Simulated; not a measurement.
**CHF3O: a spread of methods and bases**

How do the results and run time of CHF3O respond when the settings are drawn wide?

The runs use an electronic-structure code, Gaussian basis; the settings change from run to run.

## Step 1: The molecule

An earlier PBE0-D4 in a triple-zeta def2 set relaxation fixed the geometry.

SMILES `OC(F)(F)F`, 6 atoms, charge 0, spin multiplicity 1.

Atoms are counted from 1 here; the program's logs count them from 0.

Bond lengths: O1–C2 1.341 Å, O1–H6 0.964 Å, C2–F3 1.340 Å, C2–F4 1.319 Å, C2–F5 1.340 Å. Angles: C2–O1–H6 109.1°, O1–C2–F3 112.3°, O1–C2–F4 108.5°, O1–C2–F5 112.3°, F3–C2–F4 108.6°, F3–C2–F5 106.5°, F4–C2–F5 108.6°.

## Step 2: B2GP-PLYP/def2-TZVP

This run has charge +1, multiplicity 2, coordinates scaled by 1.05, density fitting with cc-pVTZ-jkfit, a point charge of 2.00 e beside it.

Contents of in.yaml:

```yaml
crystal:
  periodic: [false, false, false]
  atoms:
    - {symbol: O, position_ang: [-0.286193, 0.239054, 1.082933]}
    - {symbol: C, position_ang: [0.131473, -0.223982, -0.179142]}
    - {symbol: F, position_ang: [-0.932901, -0.306959, -1.095487]}
    - {symbol: F, position_ang: [0.681044, -1.486345, -0.025018]}
    - {symbol: F, position_ang: [1.096475, 0.617074, -0.762959]}
    - {symbol: H, position_ang: [-0.689898, 1.161146, 0.979672]}
basis:
  gaussian: {orbitals: def2-TZVP, fitting: {mean_field: cc-pVTZ-jkfit}, point_charges: [{charge: 2.00, position_ang: [4.684, -0.950, 0.650]}]}
total_charge: 1
magnetization: {spin_polarized: true, initial_magnetization: 1}
hamiltonian: {xc: {name: B2GP-PLYP}}
output: {forces: true}
```

Started as:

```console
dft run in.yaml --threads 2 --pin off --events-out ev --progress --plain --max-ram 32768MiB --backend cuda --devices 0, --max-vram 18GiB
```

Log:

```text
Functional definition: B2GP-PLYP
  name "B2GP-PLYP"
  cite "Karton, Tarnopolsky, Lamère, Schatz & Martin, J. Phys. Chem. A 112, 12868 (2008) doi:10.1021/jp801805p"
  cite "Becke, Phys. Rev. A 38, 3098 (1988) doi:10.1103/PhysRevA.38.3098"
  cite "Lee, Yang & Parr, Phys. Rev. B 37, 785 (1988) doi:10.1103/PhysRevB.37.785"
  parameter a = 0.65
  parameter c = 0.36
  exchange = (1 - a)*b88_x + a*exact_x
  correlation = (1 - c)*lyp_c + c*(mp2_os + mp2_ss)
425 factors; integrals over basis functions are off by at most 8.4e-1 eV
mean field evaluation 1: about -11209.7456 eV, gradient 4.7e1 eV
mean field evaluation 2: about -11209.7448 eV, gradient 4.7e1 eV
mean field evaluation 4: about -11216.1589 eV, gradient 4.9e0 eV
mean field evaluation 8: about -11216.3218 eV, gradient 2.5e-1 eV
mean field evaluation 16: about -11216.3243 eV, gradient 1.2e-2 eV
mean field -11216.32427832 eV, -412.1923145307 hartree, gradient 9.3e-6 eV, S^2 0.756896; 0 other end points of the search recorded, 0 dependent functions left out
5 core orbitals not correlated: weight in the atoms' cores, before any rotation towards them, 1.000 or more for the frozen orbitals, at most 0.000 for the correlated occupied ones
reference -11216.32434986 eV, -412.1923171595 hartree; 16, 15 occupied and 140, 141 virtual orbitals, 425 factors
second order -34.02980886 eV of doubles, -0.00000000 eV of singles
the calculation of the forces begins
Total energy: -11228.57508105 eV, -412.6425232269 hartree
Atom 0 at    -0.286193     0.239054     1.082933 Å, force    -0.446017     0.656957    -0.066806 eV/Å
Atom 1 at     0.131473    -0.223982    -0.179142 Å, force     0.867453    -3.107048    -6.938482 eV/Å
Atom 2 at    -0.932901    -0.306959    -1.095487 Å, force     2.842000     0.591746     3.867322 eV/Å
Atom 3 at     0.681044    -1.486345    -0.025018 Å, force    -1.338896     3.581185     0.254469 eV/Å
Atom 4 at     1.096475     0.617074    -0.762959 Å, force    -2.417579    -1.712611     2.611404 eV/Å
Atom 5 at    -0.689898     1.161146     0.979672 Å, force    -0.371067     0.240322     0.276487 eV/Å
Dipole moment:    -0.709086     0.791553     0.785908 e Å
```

Run time: 6.5 s. Hardware: 1 × H100 (card shared with other runs) with 2 threads, shared host; peak host memory 0.87 GiB.

Largest force 7.652 eV/Å, ⟨S²⟩ 0.757.

## Step 3: B2PLYP/def2-mTZVP

Set apart from the defaults: charge -1, multiplicity 2, atoms shaken by 0.03 Å, a point charge of 0.50 e beside it.

Contents of in.yaml:

```yaml
crystal:
  periodic: [false, false, false]
  atoms:
    - {symbol: O, position_ang: [-0.251590, 0.261924, 1.023555]}
    - {symbol: C, position_ang: [0.164491, -0.188328, -0.197494]}
    - {symbol: F, position_ang: [-0.901100, -0.331412, -1.021187]}
    - {symbol: F, position_ang: [0.676620, -1.413213, -0.053663]}
    - {symbol: F, position_ang: [1.042672, 0.548424, -0.703626]}
    - {symbol: H, position_ang: [-0.654656, 1.121679, 0.889159]}
basis:
  gaussian: {orbitals: def2-mTZVP, point_charges: [{charge: 0.50, position_ang: [4.584, 0.685, -0.568]}]}
total_charge: -1
magnetization: {spin_polarized: true, initial_magnetization: 1}
hamiltonian: {xc: {name: B2PLYP}}
```

Same command.

Log:

```text
Functional definition: B2PLYP
  name "B2PLYP"
  cite "Grimme, J. Chem. Phys. 124, 034108 (2006) doi:10.1063/1.2148954"
  cite "Becke, Phys. Rev. A 38, 3098 (1988) doi:10.1103/PhysRevA.38.3098"
  cite "Lee, Yang & Parr, Phys. Rev. B 37, 785 (1988) doi:10.1103/PhysRevB.37.785"
  parameter a = 0.53
  parameter c = 0.27
  exchange = (1 - a)*b88_x + a*exact_x
  correlation = (1 - c)*lyp_c + c*(mp2_os + mp2_ss)
860 factors; integrals over basis functions are off by at most 1.1e-3 eV
mean field evaluation 1: about -11233.3700 eV, gradient 3.5e1 eV
mean field evaluation 2: about -11233.4312 eV, gradient 3.5e1 eV
mean field evaluation 4: about -11237.9882 eV, gradient 3.6e0 eV
mean field evaluation 8: about -11238.0373 eV, gradient 3.6e-1 eV
mean field evaluation 16: about -11238.0380 eV, gradient 4.4e-4 eV
mean field -11238.03799771 eV, -412.9902789999 hartree, gradient 8.9e-6 eV, S^2 0.750523; 0 other end points of the search recorded, 0 dependent functions left out
5 core orbitals not correlated: weight in the atoms' cores, before any rotation towards them, 1.000 or more for the frozen orbitals, at most 0.000 for the correlated occupied ones
reference -11238.03812758 eV, -412.9902837726 hartree; 17, 16 occupied and 81, 82 virtual orbitals, 860 factors
second order -30.17017787 eV of doubles, -0.00000000 eV of singles
Total energy: -11246.18407560 eV, -413.2896418410 hartree
```

Wall time 3 s (1 × H100 (card shared with other runs) with 2 threads, shared host); peak host memory 0.78 GiB.

⟨S²⟩ 0.751.

## Step 4: B97M-V/cc-pVTZ

Options: atoms shaken by 0.08 Å.

Contents of in.yaml:

```yaml
crystal:
  periodic: [false, false, false]
  atoms:
    - {symbol: O, position_ang: [-0.270426, 0.211261, 1.019538]}
    - {symbol: C, position_ang: [0.150119, -0.246108, -0.186443]}
    - {symbol: F, position_ang: [-0.872694, -0.280545, -0.955716]}
    - {symbol: F, position_ang: [0.561466, -1.553324, -0.025503]}
    - {symbol: F, position_ang: [1.063177, 0.750923, -0.747649]}
    - {symbol: H, position_ang: [-0.617114, 1.105250, 0.918032]}
basis:
  gaussian: {orbitals: cc-pVTZ}
hamiltonian: {xc: {name: B97M-V}}
```

The command is unchanged.

Log:

```text
Functional definition: B97M-V
  name "B97M-V"
  cite "Mardirossian & Head-Gordon, J. Chem. Phys. 142, 074111 (2015) doi:10.1063/1.4907719"
  cite "Becke, J. Chem. Phys. 107, 8554 (1997) doi:10.1063/1.475007"
  cite "Vydrov & Van Voorhis, J. Chem. Phys. 133, 244103 (2010) doi:10.1063/1.3521275"
  # Of w^i u^j: cxij and so on, Table III.
  parameter cx00 = 1.000
  parameter cx01 = 1.308
  parameter cx02 = 1.901
  parameter cx10 = 0.416
  parameter cx11 = 3.070
  parameter css00 = 1.000
  parameter css02 = -1.855
  parameter css10 = -5.668
  parameter css32 = -20.497
  parameter css42 = -20.364
  parameter cos00 = 1.000
  parameter cos01 = 1.573
  parameter cos03 = -6.298
  parameter cos10 = 2.535
  parameter cos32 = -6.427
  parameter b = 6.0
  parameter c = 0.01
  gx(w, u) = cx00 + cx01*u + cx02*u^2 + (cx10 + cx11*u)*w
  gss(w, u) = css00 + css02*u^2 + css10*w + (css32*w^3 + css42*w^4)*u^2
  gos(w, u) = cos00 + cos01*u + cos03*u^3 + cos10*w + cos32*w^3*u^2
  exchange = spin_sum(e_x_unif_s*gx(b97_w, b97_u_x))
  correlation = spin_sum(e_c_pw_mod_same_spin*gss(b97_w, b97_u_same))
      + integral(e_c_pw_mod_opposite_spin*gos(b97_w_opposite, b97_u_opposite)) + vv10(b, c)
829 factors; their error is unknown
mean field evaluation 1: about -11246.9003 eV, gradient 5.8e1 eV
mean field evaluation 2: about -11239.9974 eV, gradient 8.8e1 eV
mean field evaluation 4: about -11251.4921 eV, gradient 2.5e0 eV
mean field evaluation 8: about -11251.4973 eV, gradient 4.7e-2 eV
mean field evaluation 16: about -11251.4506 eV, gradient 1.8e-4 eV
mean field -11251.45057962 eV, -413.4831822938 hartree, gradient 6.2e-6 eV, S^2 0.000000; 0 other end points of the search recorded, 0 dependent functions left out
reference -11251.45060600 eV, -413.4831832633 hartree; 21, 21 occupied and 143, 143 virtual orbitals, 829 factors
Total energy: -11251.45060600 eV, -413.4831832633 hartree
```

Wall time 4.9 s (1 × H100 (card shared with other runs) with 2 threads, shared host); peak host memory 0.81 GiB.

## Step 5: B3LYP5/def2-mTZVP

Contents of in.yaml:

```yaml
crystal:
  periodic: [false, false, false]
  atoms:
    - {symbol: O, position_ang: [-0.272565, 0.227670, 1.031365]}
    - {symbol: C, position_ang: [0.125212, -0.213316, -0.170611]}
    - {symbol: F, position_ang: [-0.888477, -0.292342, -1.043321]}
    - {symbol: F, position_ang: [0.648614, -1.415566, -0.023827]}
    - {symbol: F, position_ang: [1.044262, 0.587690, -0.726628]}
    - {symbol: H, position_ang: [-0.657046, 1.105854, 0.933021]}
basis:
  gaussian: {orbitals: def2-mTZVP}
hamiltonian: {xc: {name: B3LYP5}}
output: {forces: true}
```

Same command.

Log:

```text
Functional definition: B3LYP5
  name "B3LYP5"
  cite "Stephens, Devlin, Chabalowski & Frisch, J. Phys. Chem. 98, 11623 (1994) doi:10.1021/j100096a001"
  cite "Becke, Phys. Rev. A 38, 3098 (1988) doi:10.1103/PhysRevA.38.3098"
  cite "Lee, Yang & Parr, Phys. Rev. B 37, 785 (1988) doi:10.1103/PhysRevB.37.785"
  cite "Vosko, Wilk & Nusair, Can. J. Phys. 58, 1200 (1980) doi:10.1139/p80-159"
  parameter a0 = 0.2
  parameter ax = 0.72
  parameter ac = 0.81
  exchange = (1 - a0 - ax)*slater_x + ax*b88_x + a0*exact_x
  correlation = (1 - ac)*vwn5_c + ac*lyp_c
809 factors; their error is unknown
mean field evaluation 1: about -11246.2964 eV, gradient 6.2e1 eV
mean field evaluation 2: about -11240.1011 eV, gradient 9.0e1 eV
mean field evaluation 4: about -11251.4497 eV, gradient 2.7e0 eV
mean field evaluation 8: about -11251.4555 eV, gradient 1.3e-2 eV
mean field evaluation 16: about -11251.4772 eV, gradient 3.6e-5 eV
mean field -11251.47715354 eV, -413.4841588674 hartree, gradient 3.6e-5 eV, S^2 0.000000; 0 other end points of the search recorded, 0 dependent functions left out
the calculation of the forces begins
reference -11251.47730382 eV, -413.4841643903 hartree; 21, 21 occupied and 82, 82 virtual orbitals, 809 factors
Total energy: -11251.47730382 eV, -413.4841643903 hartree
Atom 0 at    -0.272565     0.227670     1.031365 Å, force    -0.037148    -0.084552     0.462312 eV/Å
Atom 1 at     0.125212    -0.213316    -0.170611 Å, force    -0.064195     0.068997     0.200029 eV/Å
Atom 2 at    -0.888477    -0.292342    -1.043321 Å, force    -0.554168    -0.048500    -0.476998 eV/Å
Atom 3 at     0.648614    -1.415566    -0.023827 Å, force     0.298061    -0.684354     0.082884 eV/Å
Atom 4 at     1.044262     0.587690    -0.726628 Å, force     0.506235     0.434451    -0.303171 eV/Å
Atom 5 at    -0.657046     1.105854     0.933021 Å, force    -0.148786     0.313957     0.034944 eV/Å
Dipole moment:    -0.181540     0.353588     0.123721 e Å
```

Wall time 3.1 s (1 × H100 (card shared with other runs) with 2 threads, shared host); peak host memory 0.79 GiB.

Largest force 0.751 eV/Å, dipole 2.00 D.

## Step 6: PBE0-DH/6-31G*

Options: a grid of angular degree 47, finite nuclei.

Edit in.yaml of step 5 so:

```diff
@@ -10,4 +10,3 @@
 basis:
-  gaussian: {orbitals: def2-mTZVP}
-hamiltonian: {xc: {name: B3LYP5}}
-output: {forces: true}
+  gaussian: {orbitals: "6-31G*", final_grid: {core_spheres: 20, valence_spheres: 16, degree: 47}, nuclear_model: gaussian}
+hamiltonian: {xc: {name: PBE0-DH}}
```

Same command.

Log:

```text
Functional definition: PBE0-DH
  name "PBE0-DH"
  cite "Brémond & Adamo, J. Chem. Phys. 135, 024106 (2011) doi:10.1063/1.3604569"
  cite "Perdew, Burke & Ernzerhof, Phys. Rev. Lett. 77, 3865 (1996) doi:10.1103/PhysRevLett.77.3865"
  parameter a = 1/2
  parameter c = 1/8
  exchange = (1 - a)*pbe_x + a*exact_x
  correlation = (1 - c)*pbe_c + c*(mp2_os + mp2_ss)
680 factors; integrals over basis functions are off by at most 7.4e-4 eV
mean field evaluation 1: about -11231.6458 eV, gradient 4.9e1 eV
mean field evaluation 2: about -11231.6480 eV, gradient 4.9e1 eV
mean field evaluation 4: about -11235.4299 eV, gradient 1.4e0 eV
mean field evaluation 8: about -11235.4348 eV, gradient 4.2e-2 eV
mean field evaluation 16: about -11235.4348 eV, gradient 2.1e-6 eV
mean field -11235.43479625 eV, -412.8946131111 hartree, gradient 2.1e-6 eV, S^2 0.000000; 0 other end points of the search recorded, 0 dependent functions left out
5 core orbitals not correlated: weight in the atoms' cores, before any rotation towards them, 1.000 or more for the frozen orbitals, at most 0.000 for the correlated occupied ones
reference -11235.43480213 eV, -412.8946133271 hartree; 16, 16 occupied and 56, 56 virtual orbitals, 680 factors
second order -26.91242332 eV of doubles, -0.00000000 eV of singles
Total energy: -11238.79885505 eV, -413.0182399915 hartree
```

Run time: 3.7 s. Hardware: 1 × H100 (card shared with other runs) with 2 threads, shared host; peak host memory 0.79 GiB.

(Part 1 of 2 ends here.)

Hardware used for the timed runs behind this: one NVIDIA H100 GPU, with 2 threads (processor not recorded). Some GPUs were shared with other jobs. The program was a development build.
